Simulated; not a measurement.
System: fcc Au. Method: PBEsol (plane waves, PAW).

Settings: plane-wave cutoff 520 eV, 28×28×28 k mesh, Fermi–Dirac smearing of the program's default width, scalar-relativistic PAW data made under PBE.

Computed at the level's own relaxed cell.

```
CELL_PARAMETERS angstrom
      0.00000     2.04144     2.04144
      2.04144     0.00000     2.04144
      2.04144     2.04144     0.00000
ATOMIC_POSITIONS crystal
  Au 0.00000 0.00000 0.00000
```

Problem. Give the elastic tensor (Voigt notation, GPa, ions relaxed, in the Cartesian axes of the cell as printed).

Solution. 
```
  195.9   164.2   164.2     0.0     0.0     0.0
  164.2   195.9   164.2     0.0     0.0     0.0
  164.2   164.2   195.9     0.0     0.0     0.0
    0.0     0.0     0.0    39.6     0.0     0.0
    0.0     0.0     0.0     0.0    39.6     0.0
    0.0     0.0     0.0     0.0     0.0    39.6
```

Measured, for comparison: elastic constant C11 202 GPa, elastic constant C12 170 GPa, elastic constant C44 45.4 GPa (0 K, extrapolated to 0 K; zero-point effects included; as tabulated in Malica and Corso (2021), arXiv:2109.00459). Computed less measured: elastic constant C11 -3.0 %, elastic constant C12 -3.5 %, elastic constant C44 -13 %.

Spin–orbit coupling is not included; it can shift volumes and moduli of such heavy elements.

Static lattice: no zero-point or thermal effects.

The program is a code for electronic structure.
